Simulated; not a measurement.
Lattice thermal conductivity (direction average) of zinc blende ZnS from the phonon Boltzmann equation with three-phonon and isotope scattering, PBEsol; third-order constants from a 54-atom supercell out to 4.9 Å, harmonic mesh 6×6×6, k mesh 6×6×6, scattering mesh 17×17×17. Another polymorph of this substance is known too; which is more stable was not tested here. Dynamical quadrupoles are not included in the interpolation of the phonons between the solved wave vectors. Unless called populations, κ holds the coherence term between modes besides the Boltzmann populations.

```tsv
T (K)	κ (W/m/K)
200	?
250	63.7
300	54.2
400	42.2
500	34.8
600	29.7
800	23.1
```

Task: Fit a power law y = A x^b to κ (y) against T (x) over the rows shown, predict the withheld row, and say how far to trust it.

Result: With u = ln x and v = ln y, the means are 6.085 and 3.662, Σ(u−ū)(v−v̄) = -0.8231 and Σ(u−ū)² = 0.9453, so the slope is -0.871 and the intercept 8.961. The largest residual of the fit, in κ itself and not in its logarithm, is 0.091 W/m/K. At x = 200 it predicts 77.3; the computed value is 78.5, so the extrapolation misses by -1.2 (-1.6 %). The form of the fit is imposed, not derived, and one withheld row is a single test of it.

Computed at 300 K against measurement: lattice thermal conductivity 54.2 computed, 27 measured W/(m K) (+101 %; Cormac Toher, Corey Oses, Jose J. Plata et al., Physical Review Materials (2017), arXiv:1611.05714).  

The result is for a perfect infinite crystal and omits four-phonon processes.

Whether this phase is the stable one at each condition was not tested.

The PAW data sets were generated under PBE and serve the other functionals too.
